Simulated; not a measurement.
# AlSiH₃ (triplet): PBE, r2SCAN, PBE0, B3LYP over vertical spin and charge gaps and displaced geometries, cc-pVDZ

How well do these functionals follow the top wave-function level for AlSiH₃ (triplet) over vertical spin and charge gaps and displaced geometries?

The runs use an electronic-structure code, Gaussian basis; cc-pVDZ, all electrons in the functionals.

Plan: PBE, r2SCAN, PBE0, B3LYP, at charge 0, triplet; charge 0, singlet; charge 0, quintet; charge 1, doublet; charge 1, quartet; displaced geometry v1; displaced geometry v2.

25 further runs of the same task are left out: 2 for a known fault of the program, 8 that didn't finish, 15 set aside as unsound or not needed. Runs told in other sessions of the task aren't counted.

**1. What is computed**

The geometry is a PBE0/def2-TZVP stationary point (not a proven minimum).

5 atoms, charge 0, spin multiplicity 3.

Atoms are counted from 1 here; the program's logs count them from 0.

Bond lengths: Si1–Al2 2.384 Å, Si1–H3 1.491 Å, Si1–H4 1.488 Å, Al2–H5 1.599 Å. Angles: Al2–Si1–H3 128.9°, Al2–Si1–H4 122.2°, H3–Si1–H4 108.9°, Si1–Al2–H5 118.6°.

No dispersion term is added. B3LYP takes the VWN-RPA correlation.

The geometry shown and the zero of energy belong to the point charge 0, triplet. The yardstick, UCCSDT(Q), and other wave-function levels (R restricted, U unrestricted, valence and pair active spaces) come from earlier runs.

**2. PBE, charge 0, triplet**

Contents of in.yaml:

```yaml
crystal:
  periodic: [false, false, false]
  atoms:
    - {symbol: Si, position_ang: [0.000000, 0.049734, 1.130850]}
    - {symbol: Al, position_ang: [0.000000, -0.102648, -1.247806]}
    - {symbol: H, position_ang: [0.000000, 1.267953, 1.991081]}
    - {symbol: H, position_ang: [0.000000, -1.155684, 2.002693]}
    - {symbol: H, position_ang: [0.000000, 1.249712, -2.101556]}
basis:
  gaussian: {orbitals: cc-pVDZ}
magnetization: {spin_polarized: true, initial_magnetization: 2}
hamiltonian: {xc: {name: PBE}}
output: {orbitals: {seedname: orbitals}}
```

On the command line:

```console
$ dft run in.yaml --threads 1 --pin off --events-out ev --progress --plain --max-ram 2393MiB
```

The program printed, shortened:

```text
Functional definition: PBE
  name "PBE"
  cite "Perdew, Burke & Ernzerhof, Phys. Rev. Lett. 77, 3865 (1996) doi:10.1103/PhysRevLett.77.3865"
  parent pbe
[...]
665 factors; their error is unknown
[...]
mean field -14512.70380119 eV, -533.3320276296 hartree, gradient 1.6e-5 eV, S^2 2.004083; 0 other end points of the search recorded, 0 dependent functions left out
reference -14512.70384123 eV, -533.3320291012 hartree; 16, 14 occupied and 35, 37 virtual orbitals, 665 factors
Total energy: -14512.70384123 eV, -533.3320291012 hartree
```

It took 1.4 s on 1 thread of Arm Neoverse V1, shared host.

From the report: ⟨S²⟩ of the determinant 2.004 (pure triplet: 2.00).

**3. PBE, charge 0, singlet**

in.yaml, as its differences from that of step 2:

```diff
@@ -10,3 +10,3 @@
   gaussian: {orbitals: cc-pVDZ}
-magnetization: {spin_polarized: true, initial_magnetization: 2}
+magnetization: {spin_polarized: true, initial_magnetization: 0}
 hamiltonian: {xc: {name: PBE}}
```

The command is unchanged.

The program printed, shortened:

```text
Functional definition: PBE
  name "PBE"
  cite "Perdew, Burke & Ernzerhof, Phys. Rev. Lett. 77, 3865 (1996) doi:10.1103/PhysRevLett.77.3865"
  parent pbe
[...]
665 factors; their error is unknown
[...]
mean field -14512.59132425 eV, -533.3278941783 hartree, gradient 8.4e-6 eV, S^2 1.006244; 11 other end points of the search recorded, 0 dependent functions left out
reference -14512.59136298 eV, -533.3278956016 hartree; 15, 15 occupied and 36, 36 virtual orbitals, 665 factors
Total energy: -14512.59136298 eV, -533.3278956016 hartree
```

It took 9.5 s on 1 thread of Arm Neoverse V1, shared host.

From the report: ⟨S²⟩ of the determinant 1.006 (pure singlet: 0.00). The determinant of PBE (⟨S²⟩ 1.01) is far from a pure spin state, so its energy mixes those of several spin states; that is harmless only where they are near-degenerate.

From charge 0, triplet: +2.6 kcal/mol.

**4. PBE, charge 0, quintet**

in.yaml, as its differences from that of step 3:

```diff
@@ -10,3 +10,3 @@
   gaussian: {orbitals: cc-pVDZ}
-magnetization: {spin_polarized: true, initial_magnetization: 0}
+magnetization: {spin_polarized: true, initial_magnetization: 4}
 hamiltonian: {xc: {name: PBE}}
```

Launched as before.

The program printed, shortened:

```text
Functional definition: PBE
  name "PBE"
  cite "Perdew, Burke & Ernzerhof, Phys. Rev. Lett. 77, 3865 (1996) doi:10.1103/PhysRevLett.77.3865"
  parent pbe
[...]
665 factors; their error is unknown
[...]
mean field -14508.24228984 eV, -533.1680701119 hartree, gradient 7.2e-6 eV, S^2 6.004326; 4 other end points of the search recorded, 0 dependent functions left out
reference -14508.24233093 eV, -533.1680716219 hartree; 17, 13 occupied and 34, 38 virtual orbitals, 665 factors
Total energy: -14508.24233093 eV, -533.1680716219 hartree
```

Wall time 3.8 s (1 thread of Arm Neoverse V1, shared host).

From the report: ⟨S²⟩ of the determinant 6.004 (pure quintet: 6.00).

From charge 0, triplet: +102.9 kcal/mol.

**5. PBE, charge 1, doublet**

in.yaml, as its differences from that of step 4:

```diff
@@ -10,3 +10,4 @@
   gaussian: {orbitals: cc-pVDZ}
-magnetization: {spin_polarized: true, initial_magnetization: 4}
+total_charge: 1
+magnetization: {spin_polarized: true, initial_magnetization: 1}
 hamiltonian: {xc: {name: PBE}}
```

The command is unchanged.

The program printed, shortened:

```text
Functional definition: PBE
  name "PBE"
  cite "Perdew, Burke & Ernzerhof, Phys. Rev. Lett. 77, 3865 (1996) doi:10.1103/PhysRevLett.77.3865"
  parent pbe
[...]
665 factors; their error is unknown
[...]
mean field -14505.06774289 eV, -533.0514076633 hartree, gradient 5.8e-6 eV, S^2 0.755323; 5 other end points of the search recorded, 0 dependent functions left out
reference -14505.06778301 eV, -533.0514091375 hartree; 15, 14 occupied and 36, 37 virtual orbitals, 665 factors
Total energy: -14505.06778301 eV, -533.0514091375 hartree
```

Run time: 6 s. Hardware: 1 thread of Arm Neoverse V1, shared host.

From the report: ⟨S²⟩ of the determinant 0.755 (pure doublet: 0.75).

From charge 0, triplet: +176.1 kcal/mol.

**6. PBE, charge 1, quartet**

in.yaml, as its differences from that of step 5:

```diff
@@ -11,3 +11,3 @@
 total_charge: 1
-magnetization: {spin_polarized: true, initial_magnetization: 1}
+magnetization: {spin_polarized: true, initial_magnetization: 3}
 hamiltonian: {xc: {name: PBE}}
```

Launched as before.

The program printed, shortened:

```text
Functional definition: PBE
  name "PBE"
  cite "Perdew, Burke & Ernzerhof, Phys. Rev. Lett. 77, 3865 (1996) doi:10.1103/PhysRevLett.77.3865"
  parent pbe
[...]
665 factors; their error is unknown
[...]
mean field -14502.80496297 eV, -532.9682520348 hartree, gradient 3.3e-5 eV, S^2 3.754847; 1 other end points of the search recorded, 0 dependent functions left out
reference -14502.80500433 eV, -532.9682535548 hartree; 16, 13 occupied and 35, 38 virtual orbitals, 665 factors
Total energy: -14502.80500433 eV, -532.9682535548 hartree
```

Wall time 2.2 s (1 thread of Arm Neoverse V1, shared host).

From the report: ⟨S²⟩ of the determinant 3.755 (pure quartet: 3.75).

From charge 0, triplet: +228.3 kcal/mol.

**7. PBE, displaced geometry v1**

Contents of in.yaml:

```yaml
crystal:
  periodic: [false, false, false]
  atoms:
    - {symbol: Si, position_ang: [0.002236, 0.056884, 1.138688]}
    - {symbol: Al, position_ang: [0.001402, -0.111641, -1.251121]}
    - {symbol: H, position_ang: [0.049366, 1.318270, 1.945153]}
    - {symbol: H, position_ang: [-0.053410, -1.168181, 1.986567]}
    - {symbol: H, position_ang: [-0.095795, 1.253394, -2.169171]}
basis:
  gaussian: {orbitals: cc-pVDZ}
magnetization: {spin_polarized: true, initial_magnetization: 2}
hamiltonian: {xc: {name: PBE}}
output: {orbitals: {seedname: orbitals}}
```

Launched as before.

The program printed, shortened:

```text
Functional definition: PBE
  name "PBE"
  cite "Perdew, Burke & Ernzerhof, Phys. Rev. Lett. 77, 3865 (1996) doi:10.1103/PhysRevLett.77.3865"
  parent pbe
[...]
665 factors; their error is unknown
[...]
mean field -14512.69794194 eV, -533.3318123063 hartree, gradient 8.7e-5 eV, S^2 2.004140; 0 other end points of the search recorded, 0 dependent functions left out
reference -14512.69798161 eV, -533.3318137641 hartree; 16, 14 occupied and 35, 37 virtual orbitals, 665 factors
Total energy: -14512.69798161 eV, -533.3318137641 hartree
```

Run time: 1.3 s. Hardware: 1 thread of Arm Neoverse V1, shared host.

From the report: ⟨S²⟩ of the determinant 2.004 (pure triplet: 2.00).

From charge 0, triplet: +0.1 kcal/mol.

**8. PBE, displaced geometry v2**

Contents of in.yaml:

```yaml
crystal:
  periodic: [false, false, false]
  atoms:
    - {symbol: Si, position_ang: [0.080077, 0.049346, 1.126440]}
    - {symbol: Al, position_ang: [-0.084797, -0.094662, -1.240622]}
    - {symbol: H, position_ang: [-0.008176, 1.243515, 1.990085]}
    - {symbol: H, position_ang: [0.074932, -1.235391, 2.019911]}
    - {symbol: H, position_ang: [-0.028126, 1.150872, -2.187221]}
basis:
  gaussian: {orbitals: cc-pVDZ}
magnetization: {spin_polarized: true, initial_magnetization: 2}
hamiltonian: {xc: {name: PBE}}
output: {orbitals: {seedname: orbitals}}
```

The command is unchanged.

The program printed, shortened:

```text
Functional definition: PBE
  name "PBE"
  cite "Perdew, Burke & Ernzerhof, Phys. Rev. Lett. 77, 3865 (1996) doi:10.1103/PhysRevLett.77.3865"
  parent pbe
[...]
665 factors; their error is unknown
[...]
mean field -14512.64381235 eV, -533.3298230806 hartree, gradient 8.5e-5 eV, S^2 2.004287; 0 other end points of the search recorded, 0 dependent functions left out
reference -14512.64385306 eV, -533.3298245765 hartree; 16, 14 occupied and 35, 37 virtual orbitals, 665 factors
Total energy: -14512.64385306 eV, -533.3298245765 hartree
```

Wall time 1.3 s (1 thread of Arm Neoverse V1, shared host).

From the report: ⟨S²⟩ of the determinant 2.004 (pure triplet: 2.00).

From charge 0, triplet: +1.4 kcal/mol.

**9. r2SCAN, charge 0, triplet**

Contents of in.yaml:

```yaml
crystal:
  periodic: [false, false, false]
  atoms:
    - {symbol: Si, position_ang: [0.000000, 0.049734, 1.130850]}
    - {symbol: Al, position_ang: [0.000000, -0.102648, -1.247806]}
    - {symbol: H, position_ang: [0.000000, 1.267953, 1.991081]}
    - {symbol: H, position_ang: [0.000000, -1.155684, 2.002693]}
    - {symbol: H, position_ang: [0.000000, 1.249712, -2.101556]}
basis:
  gaussian: {orbitals: cc-pVDZ}
magnetization: {spin_polarized: true, initial_magnetization: 2}
hamiltonian: {xc: {name: r2SCAN}}
```

Launched as before.

The program printed, shortened:

```text
Functional definition: r2SCAN
  name "r2SCAN"
  cite "Furness, Kaplan, Ning, Perdew & Sun, J. Phys. Chem. Lett. 11, 8208 (2020) doi:10.1021/acs.jpclett.0c02405"
  cite "Furness, Kaplan, Ning, Perdew & Sun, J. Phys. Chem. Lett. 11, 9248 (2020) doi:10.1021/acs.jpclett.0c03077"
  parent r2scan
[...]
665 factors; their error is unknown
[...]
mean field -14519.22292993 eV, -533.5716011921 hartree, gradient 9.0e-5 eV, S^2 2.008605; 0 other end points of the search recorded, 0 dependent functions left out
reference -14519.22294443 eV, -533.5716017252 hartree; 16, 14 occupied and 35, 37 virtual orbitals, 665 factors
Total energy: -14519.22294443 eV, -533.5716017252 hartree
```

Wall time 3.6 s (1 thread of Arm Neoverse V1, shared host).

From the report: ⟨S²⟩ of the determinant 2.009 (pure triplet: 2.00).

**10. r2SCAN, charge 0, singlet**

in.yaml, as its differences from that of step 9:

```diff
@@ -10,3 +10,4 @@
   gaussian: {orbitals: cc-pVDZ}
-magnetization: {spin_polarized: true, initial_magnetization: 2}
+magnetization: {spin_polarized: true, initial_magnetization: 0}
 hamiltonian: {xc: {name: r2SCAN}}
+output: {forces: true}
```

Launched as before.

The program printed:

```text
Functional definition: r2SCAN
  name "r2SCAN"
  cite "Furness, Kaplan, Ning, Perdew & Sun, J. Phys. Chem. Lett. 11, 8208 (2020) doi:10.1021/acs.jpclett.0c02405"
  cite "Furness, Kaplan, Ning, Perdew & Sun, J. Phys. Chem. Lett. 11, 9248 (2020) doi:10.1021/acs.jpclett.0c03077"
  parent r2scan
  parameter k0 = 0.174
  parameter k1 = 0.065
  parameter a1 = 4.9479
  exchange = r2scan_x(k0 = k0, k1 = k1, a1 = a1)
  correlation = r2scan_c
665 factors; their error is unknown
mean field evaluation 1: about -14515.0521 eV, gradient 1.5e1 eV
mean field evaluation 2: about -14507.1972 eV, gradient 2.8e1 eV
mean field evaluation 4: about -14514.5412 eV, gradient 1.3e1 eV
mean field evaluation 8: about -14517.9851 eV, gradient 3.5e0 eV
mean field evaluation 16: about -14518.9422 eV, gradient 2.4e0 eV
mean field evaluation 32: about -14519.1417 eV, gradient 8.2e-1 eV
mean field evaluation 64: about -14518.1212 eV, gradient 1.4e-2 eV
mean field evaluation 96: about -14518.1134 eV, gradient 5.6e-1 eV
mean field -14519.12731049 eV, -533.5680872424 hartree, gradient 1.2e-5 eV, S^2 1.012340; 6 other end points of the search recorded, 0 dependent functions left out
the calculation of the forces begins
reference -14519.12732487 eV, -533.5680877709 hartree; 15, 15 occupied and 36, 36 virtual orbitals, 665 factors
Total energy: -14519.12732487 eV, -533.5680877709 hartree
Atom 0 at     0.000000     0.049734     1.130850 Å, force    -0.000000    -0.035745    -0.073706 eV/Å
Atom 1 at     0.000000    -0.102648    -1.247806 Å, force    -0.000000    -0.062583    -0.078389 eV/Å
Atom 2 at     0.000000     1.267953     1.991081 Å, force     0.000000     0.193613     0.094363 eV/Å
Atom 3 at     0.000000    -1.155684     2.002693 Å, force     0.000000    -0.167774     0.108651 eV/Å
Atom 4 at     0.000000     1.249712    -2.101556 Å, force     0.000000     0.072489    -0.050919 eV/Å
Dipole moment:    -0.000000    -0.065908    -0.010098 e Å
```

It took 23 s on 1 thread of Arm Neoverse V1, shared host.

From the report: ⟨S²⟩ of the determinant 1.012 (pure singlet: 0.00). The determinant of r2SCAN (⟨S²⟩ 1.01) is far from a pure spin state, so its energy mixes those of several spin states; that is harmless only where they are near-degenerate.

From charge 0, triplet: +2.2 kcal/mol.

**11. r2SCAN, charge 0, quintet**

in.yaml, as its differences from that of step 10:

```diff
@@ -10,3 +10,3 @@
   gaussian: {orbitals: cc-pVDZ}
-magnetization: {spin_polarized: true, initial_magnetization: 0}
+magnetization: {spin_polarized: true, initial_magnetization: 4}
 hamiltonian: {xc: {name: r2SCAN}}
```

Launched as before.

The program printed:

```text
Functional definition: r2SCAN
  name "r2SCAN"
  cite "Furness, Kaplan, Ning, Perdew & Sun, J. Phys. Chem. Lett. 11, 8208 (2020) doi:10.1021/acs.jpclett.0c02405"
  cite "Furness, Kaplan, Ning, Perdew & Sun, J. Phys. Chem. Lett. 11, 9248 (2020) doi:10.1021/acs.jpclett.0c03077"
  parent r2scan
  parameter k0 = 0.174
  parameter k1 = 0.065
  parameter a1 = 4.9479
  exchange = r2scan_x(k0 = k0, k1 = k1, a1 = a1)
  correlation = r2scan_c
665 factors; their error is unknown
mean field evaluation 1: about -14514.3488 eV, gradient 6.2e0 eV
mean field evaluation 2: about -14514.4098 eV, gradient 5.6e0 eV
mean field evaluation 4: about -14514.7784 eV, gradient 9.9e-1 eV
mean field evaluation 8: about -14514.7940 eV, gradient 4.3e-2 eV
mean field evaluation 16: about -14514.7700 eV, gradient 3.0e-5 eV
mean field -14514.77003640 eV, -533.4079603733 hartree, gradient 3.0e-5 eV, S^2 6.010808; 3 other end points of the search recorded, 0 dependent functions left out
the calculation of the forces begins
reference -14514.77005078 eV, -533.4079609018 hartree; 17, 13 occupied and 34, 38 virtual orbitals, 665 factors
Total energy: -14514.77005078 eV, -533.4079609018 hartree
Atom 0 at     0.000000     0.049734     1.130850 Å, force     0.000000     1.061498     2.598860 eV/Å
Atom 1 at     0.000000    -0.102648    -1.247806 Å, force     0.000000    -1.945015    -2.046393 eV/Å
Atom 2 at     0.000000     1.267953     1.991081 Å, force    -0.000000     0.308347    -0.171646 eV/Å
Atom 3 at     0.000000    -1.155684     2.002693 Å, force    -0.000000    -0.542178    -0.482913 eV/Å
Atom 4 at     0.000000     1.249712    -2.101556 Å, force    -0.000000     1.117349     0.102093 eV/Å
Dipole moment:    -0.000000     0.113361     0.292236 e Å
```

It took 8.5 s on 1 thread of Arm Neoverse V1, shared host.

From the report: ⟨S²⟩ of the determinant 6.011 (pure quintet: 6.00).

From charge 0, triplet: +102.7 kcal/mol.

**12. r2SCAN, charge 1, doublet**

in.yaml, as its differences from that of step 11:

```diff
@@ -10,3 +10,4 @@
   gaussian: {orbitals: cc-pVDZ}
-magnetization: {spin_polarized: true, initial_magnetization: 4}
+total_charge: 1
+magnetization: {spin_polarized: true, initial_magnetization: 1}
 hamiltonian: {xc: {name: r2SCAN}}
```

Same command.

The program printed:

```text
Functional definition: r2SCAN
  name "r2SCAN"
  cite "Furness, Kaplan, Ning, Perdew & Sun, J. Phys. Chem. Lett. 11, 8208 (2020) doi:10.1021/acs.jpclett.0c02405"
  cite "Furness, Kaplan, Ning, Perdew & Sun, J. Phys. Chem. Lett. 11, 9248 (2020) doi:10.1021/acs.jpclett.0c03077"
  parent r2scan
  parameter k0 = 0.174
  parameter k1 = 0.065
  parameter a1 = 4.9479
  exchange = r2scan_x(k0 = k0, k1 = k1, a1 = a1)
  correlation = r2scan_c
665 factors; their error is unknown
mean field evaluation 1: about -14508.7540 eV, gradient 1.5e1 eV
mean field evaluation 2: about -14504.1285 eV, gradient 2.4e1 eV
mean field evaluation 4: about -14511.4010 eV, gradient 2.0e0 eV
mean field evaluation 8: about -14511.4534 eV, gradient 6.9e-2 eV
mean field evaluation 16: about -14511.4277 eV, gradient 7.5e-4 eV
mean field evaluation 32: about -14510.9898 eV, gradient 2.2e-2 eV
mean field -14511.42767652 eV, -533.2851309133 hartree, gradient 8.9e-6 eV, S^2 0.760651; 4 other end points of the search recorded, 0 dependent functions left out
the calculation of the forces begins
reference -14511.42769121 eV, -533.2851314528 hartree; 15, 14 occupied and 36, 37 virtual orbitals, 665 factors
Total energy: -14511.42769121 eV, -533.2851314528 hartree
Atom 0 at     0.000000     0.049734     1.130850 Å, force    -0.000000    -1.171167     0.438625 eV/Å
Atom 1 at     0.000000    -0.102648    -1.247806 Å, force    -0.000000     1.621573     0.875216 eV/Å
Atom 2 at     0.000000     1.267953     1.991081 Å, force     0.000000     0.389853    -0.505201 eV/Å
Atom 3 at     0.000000    -1.155684     2.002693 Å, force     0.000000    -0.137881    -0.144476 eV/Å
Atom 4 at     0.000000     1.249712    -2.101556 Å, force     0.000000    -0.702378    -0.664164 eV/Å
Dipole moment:    -0.000000    -0.330253    -0.670005 e Å
```

Wall time 13 s (1 thread of Arm Neoverse V1, shared host).

From the report: ⟨S²⟩ of the determinant 0.761 (pure doublet: 0.75).

From charge 0, triplet: +179.8 kcal/mol.

**13. r2SCAN, charge 1, quartet**

in.yaml, as its differences from that of step 12:

```diff
@@ -11,3 +11,3 @@
 total_charge: 1
-magnetization: {spin_polarized: true, initial_magnetization: 1}
+magnetization: {spin_polarized: true, initial_magnetization: 3}
 hamiltonian: {xc: {name: r2SCAN}}
```

The command is unchanged.

The program printed:

```text
Functional definition: r2SCAN
  name "r2SCAN"
  cite "Furness, Kaplan, Ning, Perdew & Sun, J. Phys. Chem. Lett. 11, 8208 (2020) doi:10.1021/acs.jpclett.0c02405"
  cite "Furness, Kaplan, Ning, Perdew & Sun, J. Phys. Chem. Lett. 11, 9248 (2020) doi:10.1021/acs.jpclett.0c03077"
  parent r2scan
  parameter k0 = 0.174
  parameter k1 = 0.065
  parameter a1 = 4.9479
  exchange = r2scan_x(k0 = k0, k1 = k1, a1 = a1)
  correlation = r2scan_c
665 factors; their error is unknown
mean field evaluation 1: about -14507.0475 eV, gradient 1.3e1 eV
mean field evaluation 2: about -14495.7126 eV, gradient 2.8e1 eV
mean field evaluation 4: about -14509.2068 eV, gradient 2.0e0 eV
mean field evaluation 8: about -14509.2539 eV, gradient 1.2e-1 eV
mean field evaluation 16: about -14509.2294 eV, gradient 1.9e-4 eV
mean field -14509.22943835 eV, -533.2043471504 hartree, gradient 5.4e-5 eV, S^2 3.762849; 1 other end points of the search recorded, 0 dependent functions left out
the calculation of the forces begins
reference -14509.22945285 eV, -533.2043476831 hartree; 16, 13 occupied and 35, 38 virtual orbitals, 665 factors
Total energy: -14509.22945285 eV, -533.2043476831 hartree
Atom 0 at     0.000000     0.049734     1.130850 Å, force     0.000000     1.144852     1.984161 eV/Å
Atom 1 at     0.000000    -0.102648    -1.247806 Å, force     0.000000    -1.934980    -1.166120 eV/Å
Atom 2 at     0.000000     1.267953     1.991081 Å, force     0.000000     0.382325    -0.321822 eV/Å
Atom 3 at     0.000000    -1.155684     2.002693 Å, force    -0.000000    -0.742915    -0.571238 eV/Å
Atom 4 at     0.000000     1.249712    -2.101556 Å, force    -0.000000     1.150718     0.075020 eV/Å
Dipole moment:    -0.000000     0.058467    -0.278367 e Å
```

Run time: 6 s. Hardware: 1 thread of Arm Neoverse V1, shared host.

From the report: ⟨S²⟩ of the determinant 3.763 (pure quartet: 3.75).

From charge 0, triplet: +230.5 kcal/mol.

**14. r2SCAN, displaced geometry v1**

Contents of in.yaml:

```yaml
crystal:
  periodic: [false, false, false]
  atoms:
    - {symbol: Si, position_ang: [0.002236, 0.056884, 1.138688]}
    - {symbol: Al, position_ang: [0.001402, -0.111641, -1.251121]}
    - {symbol: H, position_ang: [0.049366, 1.318270, 1.945153]}
    - {symbol: H, position_ang: [-0.053410, -1.168181, 1.986567]}
    - {symbol: H, position_ang: [-0.095795, 1.253394, -2.169171]}
basis:
  gaussian: {orbitals: cc-pVDZ}
magnetization: {spin_polarized: true, initial_magnetization: 2}
hamiltonian: {xc: {name: r2SCAN}}
```

The command is unchanged.

The program printed, shortened:

```text
Functional definition: r2SCAN
  name "r2SCAN"
  cite "Furness, Kaplan, Ning, Perdew & Sun, J. Phys. Chem. Lett. 11, 8208 (2020) doi:10.1021/acs.jpclett.0c02405"
  cite "Furness, Kaplan, Ning, Perdew & Sun, J. Phys. Chem. Lett. 11, 9248 (2020) doi:10.1021/acs.jpclett.0c03077"
  parent r2scan
[...]
665 factors; their error is unknown
[...]
mean field -14519.20588307 eV, -533.5709747317 hartree, gradient 3.3e-5 eV, S^2 2.008783; 0 other end points of the search recorded, 0 dependent functions left out
reference -14519.20589757 eV, -533.5709752644 hartree; 16, 14 occupied and 35, 37 virtual orbitals, 665 factors
Total energy: -14519.20589757 eV, -533.5709752644 hartree
```

Wall time 4.1 s (1 thread of Arm Neoverse V1, shared host).

From the report: ⟨S²⟩ of the determinant 2.009 (pure triplet: 2.00).

From charge 0, triplet: +0.4 kcal/mol.

[end of part 1 of 3]
